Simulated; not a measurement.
**Question.** CsBr (CsCl type, Pm-3m) is relaxed with the unnamed program at the PBE level (PAW). What lattice parameters of the conventional cell result?

**Answer.** a = 4.389 Å.

**Question.** Is it a metal or does it have a gap at this level?

**Answer.** A gap of 4.25 eV.

Measured, for comparison: gap (eV) 7.30 [temperature not stated; as given in arXiv:cond-mat/9809176] against 4.25. The calculation is for a static lattice.

The cell was relaxed with PBE under the symmetry of its start. Spin–orbit coupling is left out.

Potentials: the later of the program's two PAW sets.
